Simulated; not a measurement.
**CHBSi+ (quartet): correlated methods under varied settings**

What do other methods and options give for CHBSi+ (quartet) at this geometry, and how long do they take?

Method: the settings change from run to run; program: unnamed code, Gaussian basis.

18 further runs of the same task are left out: 5 that didn't finish, 13 set aside as unsound or not needed.

## (1) What is computed

The geometry is a PBE0/def2-TZVP stationary point (not a proven minimum) of the parent state, kept for this charge and spin.

4 atoms, charge 1, spin multiplicity 4.

Atoms are counted from 1 here; the program's logs count them from 0.

Bond lengths: C1–B2 1.396 Å, B2–Si3 1.912 Å, Si3–H4 1.520 Å. Angles: C1–B2–Si3 172.2°, B2–Si3–H4 92.7°.

Coordinates:

```xyz
4
charge 1, multiplicity 4
C     0.0000    0.0140    2.1431
B     0.0000    0.0808    0.7488
Si    0.0000   -0.0880   -1.1559
H     0.0000    1.4183   -1.3610
```

## (2) CCSD(T) on UHF/cc-pVDZ

in.yaml reads:

```yaml
crystal:
  periodic: [false, false, false]
  atoms:
    - {symbol: C, position_ang: [0.000000, 0.013962, 2.143144]}
    - {symbol: B, position_ang: [0.000000, 0.080821, 0.748773]}
    - {symbol: Si, position_ang: [0.000000, -0.087981, -1.155894]}
    - {symbol: H, position_ang: [0.000000, 1.418282, -1.360996]}
basis:
  gaussian: {orbitals: cc-pVDZ}
total_charge: 1
magnetization: {spin_polarized: true, initial_magnetization: 3}
correlation: {method: ccsd_t, electrons: outside_noble_gas}
scf: {lower_state_search: light}
```

The run is started by

```bash
$ dft run in.yaml --threads 1 --pin off --events-out ev --progress --plain --max-ram 2393MiB
```

What it wrote (excerpt; [...] marks lines left out):

```text
Functional definition: HF
  name "HF"
  cite "Fock, Z. Phys. 61, 126 (1930) doi:10.1007/BF01340294"
  parent pbe
[...]
494 factors; integrals over basis functions are off by at most 1.3e-3 eV
[...]
mean field -9566.44193306 eV, -351.5602566726 hartree, gradient 2.1e-6 eV, S^2 4.288298; 29 other end points of the search recorded, 0 dependent functions left out
determinant -9566.44193306 eV, -351.5602566726 hartree, with singles and doubles -9572.31521114 eV, -351.7760956612 hartree
determinant -9566.16565706 eV, -351.5501037171 hartree, with singles and doubles -9572.09060199 eV, -351.7678414270 hartree
determinant -9565.46533204 eV, -351.5243672473 hartree, with singles and doubles -9571.69744517 eV, -351.7533931805 hartree
determinant -9565.41428079 eV, -351.5224911485 hartree, with singles and doubles -9571.05342536 eV, -351.7297258889 hartree
determinant -9565.28774161 eV, -351.5178409194 hartree, with singles and doubles -9572.01981356 eV, -351.7652400001 hartree
determinant -9565.23194571 eV, -351.5157904576 hartree, with singles and doubles -9571.67535065 eV, -351.7525812216 hartree
determinant -9565.08714396 eV, -351.5104690916 hartree, with singles and doubles -9572.03508698 eV, -351.7658012883 hartree
determinant -9564.77558706 eV, -351.4990195866 hartree, with singles and doubles -9570.56656862 eV, -351.7118342339 hartree
[...]
determinant -9564.23684752 eV, -351.4792212736 hartree, with singles and doubles -9570.27320367 eV, -351.7010532706 hartree
determinant -9563.77825447 eV, -351.4623682902 hartree, with singles and doubles -9569.89811684 eV, -351.6872690839 hartree
determinant -9563.37720455 eV, -351.4476299773 hartree, with singles and doubles -9569.51105841 eV, -351.6730449488 hartree
determinant -9563.08122384 eV, -351.4367528870 hartree, with singles and doubles -9569.26641815 eV, -351.6640545851 hartree
determinant -9566.44193306 eV, -351.5602566726 hartree, with singles and doubles -9572.39439997 eV, -351.7790057968 hartree
determinant -9566.16565706 eV, -351.5501037171 hartree, with singles and doubles -9572.12955008 eV, -351.7692727428 hartree
determinant -9565.28774161 eV, -351.5178409194 hartree, with singles and doubles -9572.07922188 eV, -351.7674232158 hartree
determinant -9565.08714396 eV, -351.5104690916 hartree, with singles and doubles -9572.18279070 eV, -351.7712292997 hartree
determinant -9566.26203094 eV, -351.5536453918 hartree, with singles and doubles -9572.40483889 eV, -351.7793894201 hartree
7 core orbitals not correlated: weight in the atoms' cores, before any rotation towards them, 1.000 or more for the frozen orbitals, at most 0.000 for the correlated occupied ones
reference -9566.44193306 eV, -351.5602566726 hartree; 7, 4 occupied and 37, 40 virtual orbitals, 494 factors
second order -4.50979744 eV of doubles, -0.00000000 eV of singles
cycle   1  -5.95246453 eV  change    2.4e-6 eV  update   7.3e-6
[...]
cycle   5  -5.95242438 eV  change    9.6e-6 eV  update   3.5e-6
perturbative correction -0.26926900 eV, -0.0098954533 hartree
Total energy: -9572.66362644 eV, -351.7888996873 hartree
```

Wall time 18 s (1 thread of Arm Neoverse V2, shared host).

From the report: ⟨S²⟩ of the determinant 4.288 (pure quartet: 3.75); correlation -6.2217 eV; T1 0.105; largest double amplitude 0.07. The determinant is far from a pure spin state, so its energy mixes those of several spin states (harmless only where they are near-degenerate, as at dissociation).

## (3) HF/cc-pVDZ

in.yaml reads:

```yaml
crystal:
  periodic: [false, false, false]
  atoms:
    - {symbol: C, position_ang: [0.000000, 0.013962, 2.143144]}
    - {symbol: B, position_ang: [0.000000, 0.080821, 0.748773]}
    - {symbol: Si, position_ang: [0.000000, -0.087981, -1.155894]}
    - {symbol: H, position_ang: [0.000000, 1.418282, -1.360996]}
basis:
  gaussian: {orbitals: cc-pVDZ, point_charges: [{charge: -0.50, position_ang: [3.639, 0.328, 0.318]}]}
total_charge: 1
magnetization: {spin_polarized: false, initial_magnetization: 3}
hamiltonian: {xc: hf}
output: {forces: true, orbitals: {seedname: orbitals}}
```

Same command.

What it wrote (excerpt; [...] marks lines left out):

```text
Functional definition: HF
  name "HF"
  cite "Fock, Z. Phys. 61, 126 (1930) doi:10.1007/BF01340294"
  parent pbe
[...]
494 factors; integrals over basis functions are off by at most 1.3e-3 eV
[...]
mean field -9568.17647775 eV, -351.6240000142 hartree, gradient 1.3e-5 eV, S^2 3.750000; 4 other end points of the search recorded, 0 dependent functions left out
[...]
reference -9568.17647775 eV, -351.6240000142 hartree; 14, 11 occupied and 37, 40 virtual orbitals, 494 factors
Total energy: -9568.17647775 eV, -351.6240000142 hartree
Atom 0 at     0.000000     0.013962     2.143144 Å, force     0.041139    -0.153278     2.731306 eV/Å
Atom 1 at     0.000000     0.080821     0.748773 Å, force     0.300084     0.525046    -0.009608 eV/Å
Atom 2 at     0.000000    -0.087981    -1.155894 Å, force     0.201571    -0.080522    -2.834977 eV/Å
Atom 3 at     0.000000     1.418282    -1.360996 Å, force    -0.002811    -0.243428     0.137467 eV/Å
Dipole moment:     0.118388     0.105225     0.580881 e Å
```

It took 1.2 s on 1 thread of Arm Neoverse V2, shared host.

## (4) BCCD(T) on UHF/cc-pVDZ

in.yaml reads:

```yaml
crystal:
  periodic: [false, false, false]
  atoms:
    - {symbol: C, position_ang: [0.000000, 0.013962, 2.143144]}
    - {symbol: B, position_ang: [0.000000, 0.080821, 0.748773]}
    - {symbol: Si, position_ang: [0.000000, -0.087981, -1.155894]}
    - {symbol: H, position_ang: [0.000000, 1.418282, -1.360996]}
basis:
  gaussian: {orbitals: cc-pVDZ}
total_charge: 1
magnetization: {spin_polarized: true, initial_magnetization: 3}
correlation: {method: bccd_t, electrons: valence}
scf: {omitted_lower_state_checks: [cluster_reference]}
```

Same command.

What it wrote (excerpt; [...] marks lines left out):

```text
Functional definition: HF
  name "HF"
  cite "Fock, Z. Phys. 61, 126 (1930) doi:10.1007/BF01340294"
  parent pbe
[...]
494 factors; integrals over basis functions are off by at most 1.3e-3 eV
[...]
mean field -9566.44193306 eV, -351.5602566726 hartree, gradient 2.1e-6 eV, S^2 4.288298; 21 other end points of the search recorded, 0 dependent functions left out
7 core orbitals not correlated: weight in the atoms' cores, before any rotation towards them, 1.000 or more for the frozen orbitals, at most 0.000 for the correlated occupied ones
reference -9566.44193306 eV, -351.5602566726 hartree; 7, 4 occupied and 37, 40 virtual orbitals, 494 factors
second order -4.50979744 eV of doubles, -0.00000000 eV of singles
cycle   1  -5.34125139 eV  change   -8.3e-1 eV  update   9.6e-2
[...]
cycle  37  -5.95001448 eV  change   -3.8e-6 eV  update   5.8e-6
perturbative correction -0.29634748 eV, -0.0108905692 hartree
Total energy: -9572.68829502 eV, -351.7898062407 hartree
Checks for a lower state left out: cluster_reference
```

Run time: 4.8 s. Hardware: 1 thread of Arm Neoverse V2, shared host.

From the report: ⟨S²⟩ of the determinant 4.288 (pure quartet: 3.75); correlation -6.2464 eV; largest double amplitude 0.08. The determinant is far from a pure spin state, so its energy mixes those of several spin states (harmless only where they are near-degenerate, as at dissociation).

## (5) CCSD(T) on ROHF/6-31++G**

in.yaml reads:

```yaml
crystal:
  periodic: [false, false, false]
  atoms:
    - {symbol: C, position_ang: [0.000000, 0.013962, 2.143144]}
    - {symbol: B, position_ang: [0.000000, 0.080821, 0.748773]}
    - {symbol: Si, position_ang: [0.000000, -0.087981, -1.155894]}
    - {symbol: H, position_ang: [0.000000, 1.418282, -1.360996]}
basis:
  gaussian: {orbitals: "6-31++G**"}
total_charge: 1
magnetization: {spin_polarized: false, initial_magnetization: 3}
correlation: {method: ccsd_t, electrons: outside_noble_gas}
scf: {lower_state_search: full}
```

Same command.

What it wrote (excerpt; [...] marks lines left out):

```text
Functional definition: HF
  name "HF"
  cite "Fock, Z. Phys. 61, 126 (1930) doi:10.1007/BF01340294"
  parent pbe
[...]
580 factors; integrals over basis functions are off by at most 1.9e-3 eV
[...]
mean field -9565.72754806 eV, -351.5340035081 hartree, gradient 1.0e-6 eV, S^2 3.750000; 20 other end points of the search recorded, 0 dependent functions left out
[...]
determinant -9565.72754806 eV, -351.5340035081 hartree, with singles and doubles -9571.87748099 eV, -351.7600093748 hartree
determinant -9564.79360932 eV, -351.4996818924 hartree, with singles and doubles -9571.58917267 eV, -351.7494142394 hartree
determinant -9564.59129712 eV, -351.4922470563 hartree, with singles and doubles -9571.16084813 eV, -351.7336736029 hartree
determinant -9564.39126137 eV, -351.4848958779 hartree, with singles and doubles -9571.61951514 eV, -351.7505293048 hartree
[...]
determinant -9564.39126137 eV, -351.4848958779 hartree, with singles and doubles -9571.71447501 eV, -351.7540190155 hartree
determinant -9565.25330828 eV, -351.5165755178 hartree, with singles and doubles -9571.88541031 eV, -351.7603007720 hartree
determinant -9565.25330828 eV, -351.5165755178 hartree, with singles and doubles -9571.91906400 eV, -351.7615375222 hartree
unrestricted determinant -9565.95706180 eV, -351.5424379825 hartree, S^2 4.2777
7 core orbitals not correlated: weight in the atoms' cores, before any rotation towards them, 1.000 or more for the frozen orbitals, at most 0.000 for the correlated occupied ones
reference -9565.72754806 eV, -351.5340035081 hartree; 7, 4 occupied and 53, 56 virtual orbitals, 580 factors
second order -4.86939850 eV of doubles, -0.02553088 eV of singles
cycle   1  -6.19538521 eV  change    4.2e-7 eV  update   2.8e-6
perturbative correction -0.26647608 eV, -0.0097928153 hartree
Total energy: -9572.18940934 eV, -351.7714725304 hartree
```

Run time: 29 s. Hardware: 1 thread of Arm Neoverse V2, shared host.

From the report: correlation -6.4619 eV; T1 0.063; largest double amplitude 0.08.

## (6) MRCISD+Q(relaxed)(13,8)/STO-3G

Changes to in.yaml since step 5:

```diff
@@ -8,6 +8,5 @@
 basis:
-  gaussian: {orbitals: "6-31++G**"}
+  gaussian: {orbitals: STO-3G}
 total_charge: 1
 magnetization: {spin_polarized: false, initial_magnetization: 3}
-correlation: {method: ccsd_t, electrons: outside_noble_gas}
-scf: {lower_state_search: full}
+correlation: {method: fic_mrcisd_q_relaxed, electrons: all, active_space: {window: {electrons: 13, orbitals: 8}}}
```

The command is unchanged.

What it wrote (excerpt; [...] marks lines left out):

```text
Functional definition: HF
  name "HF"
  cite "Fock, Z. Phys. 61, 126 (1930) doi:10.1007/BF01340294"
  parent pbe
[...]
238 factors; integrals over basis functions are off by at most 9.5e-5 eV
[...]
mean field -9456.15518750 eV, -347.5072935284 hartree, gradient 2.5e-6 eV, S^2 3.750000; 10 other end points of the search recorded, 0 dependent functions left out
reference -9456.15518750 eV, -347.5072935284 hartree; 14, 11 occupied and 6, 9 virtual orbitals, 238 factors
state -9456.15585052 eV, -347.5073178940 hartree
contracted CI cycle   1: correlation 0.00000000 eV, 0.0000000000 hartree, residual 1.14e1 eV
contracted CI cycle   2: correlation -2.68727578 eV, -0.0987555635 hartree, residual 3.90e0 eV
contracted CI cycle   3: correlation -2.95491240 eV, -0.1085910277 hartree, residual 1.38e0 eV
contracted CI cycle   4: correlation -3.00747961 eV, -0.1105228372 hartree, residual 8.67e-1 eV
contracted CI cycle   5: correlation -3.02831012 eV, -0.1112883444 hartree, residual 5.14e-1 eV
[...]
contracted CI cycle   7: correlation -3.95169249 eV, -0.1452220203 hartree, residual 4.06e-2 eV
contracted CI cycle   8: correlation -3.95173759 eV, -0.1452236780 hartree, residual 1.83e-2 eV
contracted CI cycle   9: correlation -3.95174670 eV, -0.1452240128 hartree, residual 8.68e-3 eV
contracted CI cycle  10: correlation -3.95174871 eV, -0.1452240865 hartree, residual 3.71e-3 eV
contracted CI cycle  11: correlation -3.95174903 eV, -0.1452240981 hartree, residual 1.57e-3 eV
state -9455.16774520 eV, -347.4710056931 hartree; corrected -9459.73653125 eV, -347.6389054837 hartree
state -9455.16774520 eV, -347.4710056931 hartree; corrected -9459.73653125 eV, -347.6389054837 hartree
the orbitals are reached from a further start. From the first start the search ends at -9456.15585110 eV, -347.5073179151 hartree
WARN: 3 active orbitals are nearly empty or full. The corrections depend on them more than the energy does, and are more stable in an active space without them
WARN: the results are in doubt because another end's mean lies 0.988 eV lower, and its corrected mean 0.183 eV higher
Total energy: -9459.73653125 eV, -347.6389054837 hartree
In doubt: another end's mean lies 0.988 eV lower, and its corrected mean 0.183 eV higher
```

Wall time 4.9 s (1 thread of Arm Neoverse V2, shared host); peak memory 0.29 GiB.

From the report: 56 determinants; active occupations 2.00, 2.00, 2.00, 2.00, 2.00, 1.00, 1.00, 1.00. Mind the lines of doubt at the end of the log.

## (7) The runs in one table

 † marks a result that the program doubts.

```csv
level,correlated,functions,energy (eV),time
CCSD(T) on UHF/cc-pVDZ,outside noble gas,51,-9572.6636,18 s
HF/cc-pVDZ (beside a point charge),,51,-9568.1765,1.2 s
BCCD(T) on UHF/cc-pVDZ,valence,51,-9572.6883,4.8 s
CCSD(T) on ROHF/6-31++G**,outside noble gas,67,-9572.1894,29 s
"MRCISD+Q(relaxed)(13,8)/STO-3G †",all,20,-9459.7365,4.9 s
```

## (8) Results

| quantity | value |
| --- | --- |
| runs | 5 |
| quickest | HF/cc-pVDZ (beside a point charge), 1.2 s |
| slowest | CCSD(T) on ROHF/6-31++G**, 29 s |

Total energies in different bases, with other cores or another treatment of relativity can't be set against each other. CCSD(T) on ROHF/6-31++G** took 25 times as long as HF/cc-pVDZ (beside a point charge); the jobs differ in more than the method.
